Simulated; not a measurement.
System: cubic ReO3. Method: r²SCAN-D4 (plane waves, PAW).

Numerical settings: plane-wave cutoff 560 eV, 14×14×14 k mesh, Fermi–Dirac smearing 0.05 eV, no spin polarisation, scalar-relativistic PAW data made under PBE.

The volume scan:

| V (Å³/atom) | E − E_lowest (meV/atom) | P (GPa) |
|---|---|---|
| 12.307 | 44.14 | 19.06 |
| 12.568 | 18.88 | 11.99 |
| 12.830 | 4.54 | 5.66 |
| 13.092 | 0.00 | 0.00 |
| 13.354 | 4.21 | -5.07 |
| 13.616 | 16.27 | -9.60 |
| 13.878 | 35.33 | -13.65 |

**Question.** What bulk modulus B0 and pressure derivative B′ does a third-order Birch–Murnaghan fit give?

**Answer.** V0 = 13.092 Å³/atom, B0 = 268 GPa, B′ = 4.6 (fit to the energies at full precision).

Measured, for comparison: equilibrium volume per atom 13.18 Å³/atom (12 K, zero-point motion not removed; as tabulated in Božin et al. (2012), arXiv:1206.7116). Computed (rounded) less measured: equilibrium volume per atom -0.7 %.

Spin–orbit coupling is not included.

The computed numbers hold no vibrational or temperature effects.

Computing time: around 90 core-seconds (rough).

The program is a quantum-chemistry and plane-wave code.
